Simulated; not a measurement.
Results of r²SCAN+rVV10 (plane waves, PAW) for zinc-blende HgTe.

Settings: plane-wave cutoff 560 eV, 10×10×10 k mesh, Fermi–Dirac smearing 0.01 eV, scalar-relativistic PAW data made under PBE.

Pressure at four volumes; x = ln(V/34.742 Å³). One pressure is withheld.

```json
[
 {"V (Å³/atom)": "32.658", "x": "-0.0619", "P (GPa)": "3.13"},
 {"V (Å³/atom)": "34.742", "x": "0.0000", "P (GPa)": "0.00"},
 {"V (Å³/atom)": "36.132", "x": "0.0392", "P (GPa)": "-1.54"},
 {"V (Å³/atom)": "36.827", "x": "0.0583", "P (GPa)": "?"}
]
```

Pass a parabola P(x) through the three rows shown, estimate the bulk modulus and its pressure derivative near zero pressure, and predict the withheld pressure.

Slopes between the rows: (0.00 − (3.13))/(0.0000 − (-0.0619)) = -50.57 and (-1.54 − (0.00))/(0.0392 − (0.0000)) = -39.29 GPa. Their difference over the span 0.1011 is c = 11.28/0.1011 = 111.6 GPa, so P(x) = 3.13 + (-50.57)(x − (-0.0619)) + 111.6 (x − (-0.0619))(x − (0.0000)). At the middle row B = −dP/dx = −[-50.57 + 111.6 × 0.0619] = 43.7 GPa, and B′ = dB/dP = 2c/B = 5.1. At x = 0.0583 the parabola gives -2.17 GPa; the run gives -2.18 GPa. The Birch–Murnaghan fit to the energies at all volumes has B0 = 43.3 GPa and B′ = 5.1.

Measured, for comparison: bulk modulus 42.3 GPa (temperature not stated, no zero-point or thermal correction; as tabulated in Toher et al. (2017), arXiv:1611.05714). Computed (rounded) less measured: bulk modulus +2 %. A static lattice is as a rule a little smaller and stiffer than an uncorrected measurement, which narrows the difference in the bulk modulus and would widen misses of the other sign.

Spin–orbit coupling is not included; it can shift volumes and moduli.

The program is an electronic-structure code.
